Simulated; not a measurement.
# H2S (hydrogen sulfide): CCSD/aug-cc-pVTZ

Aim: the energy change on altering one bond length of H2S (hydrogen sulfide) at CCSD/aug-cc-pVTZ, from 2 runs. 

The calculation is run with an electronic-structure code.

34 further runs of the same task are left out: 34 set aside as unsound or not needed.

**Experimental background.**

For the gas, Raman spectroscopy puts the symmetric stretch ν₁ at 2602 cm⁻¹ at room temperature, in a natural fluid inclusion that also holds CH₄, CO₂ and N₂ [3]. Infrared absorption of H₂S diluted in SF₆ has its characteristic peak at 2625 cm⁻¹ [2]. The first is assigned to ν₁ but lies roughly 10 cm⁻¹ below the value of the isolated molecule, as expected for a dense gas mixture. The second is a maximum within the rotational structure, not a band origin, and does not separate the symmetric from the antisymmetric stretch.

In ice at 10 K, H₂S formed from SO₂ and H atoms absorbs at 2559 cm⁻¹ [1]. A small band at 1860 cm⁻¹ in the deuterium experiment is assigned to the D–S stretch of solid D₂S [1]. Both belong to molecules with neighbours, which lower the stretching frequency, so the gas values suit a free-molecule calculation better. Harmonic S–H frequencies should be expected roughly 4% above the measured fundamentals.

Photofragment excitation of jet-cooled H₂S in argon gives a single rovibronic line, 0₀₀–1₁₀ (upper–lower), at 71877.7 cm⁻¹, and a feature dominated by 1₁₀–0₀₀ at 71916.5 cm⁻¹ [4]. The rotationless band origin lies between them. These lines test energy differences between specific levels, not a vertical excitation energy.

Sources

[1] "Chemical pathways of SO2 with hydrogen atoms on interstellar ice analogues" (2024, arXiv:2411.09129)
[2] "Electrochemical and Infrared Absorption Spectroscopy Detection of SF6 Decomposition Products" (2017, doi:10.3390/s17112627)
[3] "Phase transitions in natural C-O-H-N-S fluid inclusions - implications for gas mixtures and the behavior of solid H2S at low temperatures" (2021, doi:10.1038/s41467-021-27269-6)
[4] "Rotational and nuclear-spin level dependent photodissociation dynamics of H2S" (2021, doi:10.1038/s41467-021-24782-6)

This is context; the session makes no direct comparison.

**1. The structure to begin with**

The species is H2S (3 atoms), meant as a singlet with charge 0. SMILES: `S`. The shape is that of a PBE0-D4/def2-TZVP optimisation.

Bond lengths: S1–H2 1.341 Å, S1–H3 1.341 Å. Angles: H2–S1–H3 92.3°.

**2. A single-point energy at CCSD/aug-cc-pVTZ**

molecule.yaml reads:

```yaml
crystal:
  periodic: [false, false, false]
  atoms:
    - {symbol: S, position_ang: [0.495500, -0.280600, 0.243900]}
    - {symbol: H, position_ang: [0.097900, 0.997700, 0.162400]}
    - {symbol: H, position_ang: [-0.593400, -0.717100, -0.406300]}
basis:
  gaussian: {orbitals: aug-cc-pVTZ}
accuracy: high
correlation: {method: ccsd, frozen_orbitals: {H: 0, S: 5}}
scf: {omitted_lower_state_checks: [cluster_reference, increment]}
```

Run with:

```sh
dft run molecule.yaml --threads 1 --pin off --max-ram 3480MiB --events-out events.jsonl --progress --plain --runs-dir runs
```

The log of the run, shortened:

```text
Warning: RAYON_NUM_THREADS=1 ignored (pool sized by the plan → 1); use --threads N
Functional definition: HF
  name "HF"
[...]
1402 factors; integrals over basis functions are off by at most 3.5e-9 eV
[...]
mean field -10849.55491768 eV, -398.7137891324 hartree, gradient 8.2e-9 eV, S^2 0.000000; 0 other end points of the search recorded, 0 dependent functions left out
5 core orbitals not correlated: weight in the atoms' cores, before any rotation towards them, 1.000 or more for the frozen orbitals, at most 0.000 for the correlated occupied ones
reference -10849.55491768 eV, -398.7137891324 hartree; 4, 4 occupied and 87, 87 virtual orbitals, 1402 factors
second order -5.30632595 eV of doubles, -0.00000000 eV of singles
cycle   1  -5.77147157 eV  change   -4.7e-1 eV  update   4.9e-2
[...]
cycle  20  -5.94542641 eV  change   1.2e-10 eV  update  6.0e-10
Total energy: -10855.50034409 eV, -398.9322795230 hartree
Checks for a lower state left out: cluster_reference, increment
```

It took 3.6 s on 1 thread of Arm Neoverse V2, shared host; peak memory 0.47 GiB.

**3. The distorted shape, same level**

input.yaml reads:

```yaml
crystal:
  periodic: [false, false, false]
  atoms:
    - {symbol: S, position_ang: [0.822132, -0.149665, 0.438938]}
    - {symbol: H, position_ang: [0.424532, 1.128635, 0.357438]}
    - {symbol: H, position_ang: [-0.593400, -0.717100, -0.406300]}
basis:
  gaussian: {orbitals: aug-cc-pVTZ}
correlation: {method: ccsd, frozen_orbitals: {H: 0, S: 5}}
accuracy: high
scf: {omitted_lower_state_checks: [cluster_reference, increment]}
```

Run with:

```sh
dft run input.yaml --threads 1 --pin off --max-ram 3480MiB --events-out events.jsonl --progress --plain --runs-dir runs
```

The log of the run, shortened:

```text
Warning: RAYON_NUM_THREADS=1 ignored (pool sized by the plan → 1); use --threads N
[... 2 set-up lines as earlier in the session ...]
[...]
1413 factors; integrals over basis functions are off by at most 3.5e-9 eV
[...]
mean field -10848.20386741 eV, -398.6641389505 hartree, gradient 1.6e-8 eV, S^2 0.000000; 0 other end points of the search recorded, 0 dependent functions left out
5 core orbitals not correlated: weight in the atoms' cores, before any rotation towards them, 1.000 or more for the frozen orbitals, at most 0.000 for the correlated occupied ones
reference -10848.20386741 eV, -398.6641389505 hartree; 4, 4 occupied and 87, 87 virtual orbitals, 1413 factors
second order -5.42445787 eV of doubles, -0.00000000 eV of singles
cycle   1  -5.90297197 eV  change   -4.8e-1 eV  update   5.9e-2
[...]
cycle  22  -6.13678475 eV  change  -2.5e-10 eV  update  7.8e-10
Total energy: -10854.34065216 eV, -398.8896616306 hartree
Checks for a lower state left out: cluster_reference, increment
```

Run time: 3.9 s. Hardware: 1 thread of Arm Neoverse V2, shared host; peak memory 0.47 GiB.

**4. Summary of results**

At CCSD/aug-cc-pVTZ, 5 core orbitals frozen:

| quantity | value |
| --- | --- |
| first shape: total energy | -398.93228 Eh |
| first shape: correlation energy (5 core orbitals frozen) | -218.5 mEh |
| first shape: T1 diagnostic | 0.010 |
| distorted shape: total energy | -398.88966 Eh |
| distorted shape: correlation energy (5 core orbitals frozen) | -225.5 mEh |
| distorted shape: T1 diagnostic | 0.012 |
| energy change with the S1–H3 bond stretched from 1.341 to 1.744 Å | 1.160 eV |

In words: With the S1–H3 bond stretched from 1.341 to 1.744 Å the energy rises by 1.16 eV (27 kcal/mol). The first shape isn't relaxed at this level, so the change isn't measured from a minimum.
